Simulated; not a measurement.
# CHAl (singlet): PBE, BLYP, r2SCAN, PBE0, B3LYP, wB97M-V over vertical spin and charge gaps and displaced geometries, cc-pVDZ, part 2 of 3

Gaussian basis; cc-pVDZ, all electrons in the functionals. The steps go on from the part before.

## Step 12: r2SCAN, displaced geometry v1

in.yaml

```yaml
crystal:
  periodic: [false, false, false]
  atoms:
    - {symbol: Al, position_ang: [-0.015433, -0.009008, 0.132446]}
    - {symbol: C, position_ang: [-0.016266, -0.025151, -1.802236]}
    - {symbol: H, position_ang: [0.031698, 0.034159, 1.669790]}
basis:
  gaussian: {orbitals: cc-pVDZ}
magnetization: {spin_polarized: true, initial_magnetization: 0}
hamiltonian: {xc: {name: r2SCAN}}
```

The run is started by

```bash
$ dft run in.yaml --threads 1 --pin off --events-out ev --progress --plain --max-ram 2393MiB
```

Output, shortened:

```text
Functional definition: r2SCAN
  name "r2SCAN"
  cite "Furness, Kaplan, Ning, Perdew & Sun, J. Phys. Chem. Lett. 11, 8208 (2020) doi:10.1021/acs.jpclett.0c02405"
  cite "Furness, Kaplan, Ning, Perdew & Sun, J. Phys. Chem. Lett. 11, 9248 (2020) doi:10.1021/acs.jpclett.0c03077"
  parent r2scan
[...]
357 factors; integrals over basis functions are off by at most 1.1e-3 eV
[...]
mean field -7642.35157248 eV, -280.8512401167 hartree, gradient 2.9e-6 eV, S^2 1.008786; 9 other end points of the search recorded, 0 dependent functions left out
reference -7642.35158550 eV, -280.8512405950 hartree; 10, 10 occupied and 27, 27 virtual orbitals, 357 factors
Total energy: -7642.35158550 eV, -280.8512405950 hartree
```

It took 10 s on 1 thread of Arm Neoverse V2, shared host.

From the report: ⟨S²⟩ of the determinant 1.009 (pure singlet: 0.00). The determinant is far from a pure spin state, so its energy mixes those of several spin states (harmless only where they are near-degenerate, as at dissociation).

From charge 0, singlet: +0.7 kcal/mol.

## Step 13: r2SCAN, displaced geometry v2

in.yaml

```yaml
crystal:
  periodic: [false, false, false]
  atoms:
    - {symbol: Al, position_ang: [0.084376, 0.005225, 0.105804]}
    - {symbol: C, position_ang: [-0.080498, 0.013599, -1.806132]}
    - {symbol: H, position_ang: [-0.003878, -0.018825, 1.700328]}
basis:
  gaussian: {orbitals: cc-pVDZ}
magnetization: {spin_polarized: true, initial_magnetization: 0}
hamiltonian: {xc: {name: r2SCAN}}
output: {forces: true}
```

The command is unchanged.

Output:

```text
Functional definition: r2SCAN
  name "r2SCAN"
  cite "Furness, Kaplan, Ning, Perdew & Sun, J. Phys. Chem. Lett. 11, 8208 (2020) doi:10.1021/acs.jpclett.0c02405"
  cite "Furness, Kaplan, Ning, Perdew & Sun, J. Phys. Chem. Lett. 11, 9248 (2020) doi:10.1021/acs.jpclett.0c03077"
  parent r2scan
  parameter k0 = 0.174
  parameter k1 = 0.065
  parameter a1 = 4.9479
  exchange = r2scan_x(k0 = k0, k1 = k1, a1 = a1)
  correlation = r2scan_c
357 factors; integrals over basis functions are off by at most 9.8e-4 eV
mean field evaluation 1: about -7636.4260 eV, gradient 2.5e1 eV
mean field evaluation 2: about -7584.3626 eV, gradient 6.2e1 eV
mean field evaluation 4: about -7640.6247 eV, gradient 8.3e0 eV
mean field evaluation 8: about -7641.8399 eV, gradient 3.5e0 eV
mean field evaluation 16: about -7642.3813 eV, gradient 7.3e-2 eV
mean field evaluation 32: about -7642.3814 eV, gradient 3.0e-5 eV
mean field evaluation 64: about -7594.6474 eV, gradient 5.9e1 eV
mean field evaluation 96: about -7636.4260 eV, gradient 2.5e1 eV
mean field evaluation 128: about -7642.3640 eV, gradient 7.1e-1 eV
mean field -7642.38143611 eV, -280.8523375847 hartree, gradient 3.0e-10 eV, S^2 1.009708; 10 other end points of the search recorded, 0 dependent functions left out
the calculation of the forces begins
reference -7642.38144906 eV, -280.8523380607 hartree; 10, 10 occupied and 27, 27 virtual orbitals, 357 factors
Total energy: -7642.38144906 eV, -280.8523380607 hartree
Atom 0 at     0.084376     0.005225     0.105804 Å, force     0.035197     0.000944     0.157472 eV/Å
Atom 1 at    -0.080498     0.013599    -1.806132 Å, force    -0.027122     0.001518    -0.327377 eV/Å
Atom 2 at    -0.003878    -0.018825     1.700328 Å, force    -0.008075    -0.002462     0.169906 eV/Å
Dipole moment:     0.074265    -0.001533     0.655808 e Å
```

It took 34 s on 1 thread of Arm Neoverse V2, shared host.

From the report: ⟨S²⟩ of the determinant 1.010 (pure singlet: 0.00). The determinant is far from a pure spin state, so its energy mixes those of several spin states (harmless only where they are near-degenerate, as at dissociation).

From charge 0, singlet: 0.0 kcal/mol.

## Step 14: PBE0, charge 0, singlet

in.yaml

```yaml
crystal:
  periodic: [false, false, false]
  atoms:
    - {symbol: Al, position_ang: [0.000000, 0.000000, 0.110806]}
    - {symbol: C, position_ang: [0.000000, 0.000000, -1.812723]}
    - {symbol: H, position_ang: [0.000000, 0.000000, 1.701917]}
basis:
  gaussian: {orbitals: cc-pVDZ}
magnetization: {spin_polarized: true, initial_magnetization: 0}
hamiltonian: {xc: {name: PBE0}}
output: {forces: true, orbitals: {seedname: orbitals}}
```

The command is unchanged.

Output:

```text
Functional definition: PBE0
  name "PBE0"
  cite "Adamo & Barone, J. Chem. Phys. 110, 6158 (1999) doi:10.1063/1.478522"
  cite "Perdew, Burke & Ernzerhof, Phys. Rev. Lett. 77, 3865 (1996) doi:10.1103/PhysRevLett.77.3865"
  parent pbe
  parameter a = 0.25
  parameter kappa = 0.804
  parameter beta = 0.06672455060314922
  exchange = (1 - a)*pbe_x(kappa = kappa, mu = beta*pi^2/3) + a*exact_x
  correlation = pbe_c(beta = beta)
357 factors; integrals over basis functions are off by at most 1.0e-3 eV
mean field evaluation 1: about -7634.7745 eV, gradient 2.1e1 eV
mean field evaluation 2: about -7614.4413 eV, gradient 4.7e1 eV
mean field evaluation 4: about -7638.1839 eV, gradient 1.1e0 eV
mean field evaluation 8: about -7638.2212 eV, gradient 2.8e-2 eV
mean field evaluation 16: about -7638.3817 eV, gradient 1.1e0 eV
mean field evaluation 32: about -7638.4973 eV, gradient 8.5e-2 eV
mean field evaluation 64: about -7638.2212 eV, gradient 8.7e-3 eV
mean field -7639.17252645 eV, -280.7344123299 hartree, gradient 1.9e-5 eV, S^2 1.004846; 7 other end points of the search recorded, 0 dependent functions left out
the calculation of the forces begins
reference -7639.17255109 eV, -280.7344132353 hartree; 10, 10 occupied and 27, 27 virtual orbitals, 357 factors
Total energy: -7639.17255109 eV, -280.7344132353 hartree
Atom 0 at     0.000000     0.000000     0.110806 Å, force     0.000000     0.000000    -0.043327 eV/Å
Atom 1 at     0.000000     0.000000    -1.812723 Å, force    -0.000000    -0.000000    -0.190684 eV/Å
Atom 2 at     0.000000     0.000000     1.701917 Å, force    -0.000000    -0.000000     0.234010 eV/Å
Dipole moment:     0.000000     0.000000     0.691665 e Å
```

Wall time 3.3 s (1 thread of Arm Neoverse V2, shared host).

From the report: ⟨S²⟩ of the determinant 1.005 (pure singlet: 0.00). The determinant is far from a pure spin state, so its energy mixes those of several spin states (harmless only where they are near-degenerate, as at dissociation).

## Step 15: PBE0, charge 0, triplet

in.yaml, as its differences from that of step 14:

```diff
@@ -8,4 +8,4 @@
   gaussian: {orbitals: cc-pVDZ}
-magnetization: {spin_polarized: true, initial_magnetization: 0}
+magnetization: {spin_polarized: true, initial_magnetization: 2}
 hamiltonian: {xc: {name: PBE0}}
-output: {forces: true, orbitals: {seedname: orbitals}}
+output: {orbitals: {seedname: orbitals}}
```

Same command.

Output, shortened:

```text
Functional definition: PBE0
  name "PBE0"
  cite "Adamo & Barone, J. Chem. Phys. 110, 6158 (1999) doi:10.1063/1.478522"
  cite "Perdew, Burke & Ernzerhof, Phys. Rev. Lett. 77, 3865 (1996) doi:10.1103/PhysRevLett.77.3865"
  parent pbe
[...]
357 factors; integrals over basis functions are off by at most 1.0e-3 eV
[...]
mean field -7639.47846400 eV, -280.7456553274 hartree, gradient 2.2e-5 eV, S^2 2.004664; 1 other end points of the search recorded, 0 dependent functions left out
reference -7639.47849048 eV, -280.7456563005 hartree; 11, 9 occupied and 26, 28 virtual orbitals, 357 factors
Total energy: -7639.47849048 eV, -280.7456563005 hartree
```

It took 0.99 s on 1 thread of Arm Neoverse V2, shared host.

From the report: ⟨S²⟩ of the determinant 2.005 (pure triplet: 2.00).

From charge 0, singlet: -7.1 kcal/mol.

## Step 16: PBE0, charge 1, doublet

in.yaml, as its differences from that of step 15:

```diff
@@ -8,3 +8,4 @@
   gaussian: {orbitals: cc-pVDZ}
-magnetization: {spin_polarized: true, initial_magnetization: 2}
+total_charge: 1
+magnetization: {spin_polarized: true, initial_magnetization: 1}
 hamiltonian: {xc: {name: PBE0}}
```

Launched as before.

Output, shortened:

```text
Functional definition: PBE0
  name "PBE0"
  cite "Adamo & Barone, J. Chem. Phys. 110, 6158 (1999) doi:10.1063/1.478522"
  cite "Perdew, Burke & Ernzerhof, Phys. Rev. Lett. 77, 3865 (1996) doi:10.1103/PhysRevLett.77.3865"
  parent pbe
[...]
357 factors; integrals over basis functions are off by at most 1.0e-3 eV
[...]
mean field -7631.00231280 eV, -280.4341625163 hartree, gradient 1.7e-5 eV, S^2 1.510015; 6 other end points of the search recorded, 0 dependent functions left out
reference -7631.00233931 eV, -280.4341634906 hartree; 10, 9 occupied and 27, 28 virtual orbitals, 357 factors
Total energy: -7631.00233931 eV, -280.4341634906 hartree
```

Wall time 2.5 s (1 thread of Arm Neoverse V2, shared host).

From the report: ⟨S²⟩ of the determinant 1.510 (pure doublet: 0.75). The determinant is far from a pure spin state, so its energy mixes those of several spin states (harmless only where they are near-degenerate, as at dissociation).

From charge 0, singlet: +188.4 kcal/mol.

## Step 17: PBE0, displaced geometry v1

in.yaml

```yaml
crystal:
  periodic: [false, false, false]
  atoms:
    - {symbol: Al, position_ang: [-0.015433, -0.009008, 0.132446]}
    - {symbol: C, position_ang: [-0.016266, -0.025151, -1.802236]}
    - {symbol: H, position_ang: [0.031698, 0.034159, 1.669790]}
basis:
  gaussian: {orbitals: cc-pVDZ}
magnetization: {spin_polarized: true, initial_magnetization: 0}
hamiltonian: {xc: {name: PBE0}}
output: {orbitals: {seedname: orbitals}}
```

Same command.

Output, shortened:

```text
Functional definition: PBE0
  name "PBE0"
  cite "Adamo & Barone, J. Chem. Phys. 110, 6158 (1999) doi:10.1063/1.478522"
  cite "Perdew, Burke & Ernzerhof, Phys. Rev. Lett. 77, 3865 (1996) doi:10.1103/PhysRevLett.77.3865"
  parent pbe
[...]
357 factors; integrals over basis functions are off by at most 1.1e-3 eV
[...]
mean field -7639.14213455 eV, -280.7332954481 hartree, gradient 5.3e-6 eV, S^2 1.004897; 10 other end points of the search recorded, 0 dependent functions left out
reference -7639.14215935 eV, -280.7332963596 hartree; 10, 10 occupied and 27, 27 virtual orbitals, 357 factors
Total energy: -7639.14215935 eV, -280.7332963596 hartree
```

Run time: 9.5 s. Hardware: 1 thread of Arm Neoverse V2, shared host.

From the report: ⟨S²⟩ of the determinant 1.005 (pure singlet: 0.00). The determinant is far from a pure spin state, so its energy mixes those of several spin states (harmless only where they are near-degenerate, as at dissociation).

From charge 0, singlet: +0.7 kcal/mol.

## Step 18: PBE0, displaced geometry v2

in.yaml

```yaml
crystal:
  periodic: [false, false, false]
  atoms:
    - {symbol: Al, position_ang: [0.084376, 0.005225, 0.105804]}
    - {symbol: C, position_ang: [-0.080498, 0.013599, -1.806132]}
    - {symbol: H, position_ang: [-0.003878, -0.018825, 1.700328]}
basis:
  gaussian: {orbitals: cc-pVDZ}
magnetization: {spin_polarized: true, initial_magnetization: 0}
hamiltonian: {xc: {name: PBE0}}
output: {forces: true, orbitals: {seedname: orbitals}}
```

Launched as before.

Output:

```text
Functional definition: PBE0
  name "PBE0"
  cite "Adamo & Barone, J. Chem. Phys. 110, 6158 (1999) doi:10.1063/1.478522"
  cite "Perdew, Burke & Ernzerhof, Phys. Rev. Lett. 77, 3865 (1996) doi:10.1103/PhysRevLett.77.3865"
  parent pbe
  parameter a = 0.25
  parameter kappa = 0.804
  parameter beta = 0.06672455060314922
  exchange = (1 - a)*pbe_x(kappa = kappa, mu = beta*pi^2/3) + a*exact_x
  correlation = pbe_c(beta = beta)
357 factors; integrals over basis functions are off by at most 9.8e-4 eV
mean field evaluation 1: about -7634.7536 eV, gradient 2.1e1 eV
mean field evaluation 2: about -7608.0261 eV, gradient 5.2e1 eV
mean field evaluation 4: about -7638.1644 eV, gradient 1.6e0 eV
mean field evaluation 8: about -7638.2144 eV, gradient 1.8e-1 eV
mean field evaluation 16: about -7638.2147 eV, gradient 1.8e-4 eV
mean field evaluation 32: about -7639.1712 eV, gradient 2.0e-4 eV
mean field evaluation 64: about -7639.1713 eV, gradient 2.1e-4 eV
mean field evaluation 96: about -7639.1712 eV, gradient 6.4e-4 eV
mean field evaluation 128: about -7639.1712 eV, gradient 8.1e-2 eV
mean field evaluation 160: about -7639.1712 eV, gradient 9.7e-5 eV
mean field -7639.17125198 eV, -280.7343654940 hartree, gradient 2.1e-10 eV, S^2 1.005781; 9 other end points of the search recorded, 0 dependent functions left out
the calculation of the forces begins
reference -7639.17127680 eV, -280.7343664063 hartree; 10, 10 occupied and 27, 27 virtual orbitals, 357 factors
Total energy: -7639.17127680 eV, -280.7343664063 hartree
Atom 0 at     0.084376     0.005225     0.105804 Å, force     0.006007    -0.000622     0.098700 eV/Å
Atom 1 at    -0.080498     0.013599    -1.806132 Å, force    -0.010716     0.001933    -0.251720 eV/Å
Atom 2 at    -0.003878    -0.018825     1.700328 Å, force     0.004709    -0.001312     0.153020 eV/Å
Dipole moment:     0.077112    -0.001589     0.680629 e Å
```

Wall time 27 s (1 thread of Arm Neoverse V2, shared host).

From the report: ⟨S²⟩ of the determinant 1.006 (pure singlet: 0.00). The determinant is far from a pure spin state, so its energy mixes those of several spin states (harmless only where they are near-degenerate, as at dissociation).

From charge 0, singlet: 0.0 kcal/mol.

## Step 19: B3LYP, charge 0, singlet

in.yaml

```yaml
crystal:
  periodic: [false, false, false]
  atoms:
    - {symbol: Al, position_ang: [0.000000, 0.000000, 0.110806]}
    - {symbol: C, position_ang: [0.000000, 0.000000, -1.812723]}
    - {symbol: H, position_ang: [0.000000, 0.000000, 1.701917]}
basis:
  gaussian: {orbitals: cc-pVDZ}
magnetization: {spin_polarized: true, initial_magnetization: 0}
hamiltonian: {xc: {name: B3LYP}}
```

Launched as before.

Output, shortened:

```text
Functional definition: B3LYP
  name "B3LYP"
  cite "Stephens, Devlin, Chabalowski & Frisch, J. Phys. Chem. 98, 11623 (1994) doi:10.1021/j100096a001"
  cite "Becke, Phys. Rev. A 38, 3098 (1988) doi:10.1103/PhysRevA.38.3098"
  cite "Lee, Yang & Parr, Phys. Rev. B 37, 785 (1988) doi:10.1103/PhysRevB.37.785"
  cite "Vosko, Wilk & Nusair, Can. J. Phys. 58, 1200 (1980) doi:10.1139/p80-159"
[...]
357 factors; integrals over basis functions are off by at most 1.0e-3 eV
[...]
mean field -7644.35136444 eV, -280.9247311156 hartree, gradient 1.8e-5 eV, S^2 1.003494; 8 other end points of the search recorded, 0 dependent functions left out
reference -7644.35155586 eV, -280.9247381501 hartree; 10, 10 occupied and 27, 27 virtual orbitals, 357 factors
Total energy: -7644.35155586 eV, -280.9247381501 hartree
```

Wall time 3.4 s (1 thread of Arm Neoverse V2, shared host).

From the report: ⟨S²⟩ of the determinant 1.003 (pure singlet: 0.00). The determinant is far from a pure spin state, so its energy mixes those of several spin states (harmless only where they are near-degenerate, as at dissociation).

## Step 20: B3LYP, charge 0, triplet

in.yaml, as its differences from that of step 19:

```diff
@@ -8,3 +8,3 @@
   gaussian: {orbitals: cc-pVDZ}
-magnetization: {spin_polarized: true, initial_magnetization: 0}
+magnetization: {spin_polarized: true, initial_magnetization: 2}
 hamiltonian: {xc: {name: B3LYP}}
```

Launched as before.

Output, shortened:

```text
Functional definition: B3LYP
  name "B3LYP"
  cite "Stephens, Devlin, Chabalowski & Frisch, J. Phys. Chem. 98, 11623 (1994) doi:10.1021/j100096a001"
  cite "Becke, Phys. Rev. A 38, 3098 (1988) doi:10.1103/PhysRevA.38.3098"
  cite "Lee, Yang & Parr, Phys. Rev. B 37, 785 (1988) doi:10.1103/PhysRevB.37.785"
  cite "Vosko, Wilk & Nusair, Can. J. Phys. 58, 1200 (1980) doi:10.1139/p80-159"
[...]
357 factors; integrals over basis functions are off by at most 1.0e-3 eV
[...]
mean field -7644.60821437 eV, -280.9341701765 hartree, gradient 1.1e-5 eV, S^2 2.003272; 1 other end points of the search recorded, 0 dependent functions left out
reference -7644.60840781 eV, -280.9341772854 hartree; 11, 9 occupied and 26, 28 virtual orbitals, 357 factors
Total energy: -7644.60840781 eV, -280.9341772854 hartree
```

It took 0.9 s on 1 thread of Arm Neoverse V2, shared host.

From the report: ⟨S²⟩ of the determinant 2.003 (pure triplet: 2.00).

From charge 0, singlet: -5.9 kcal/mol.

(Part 2 of 3 ends here.)
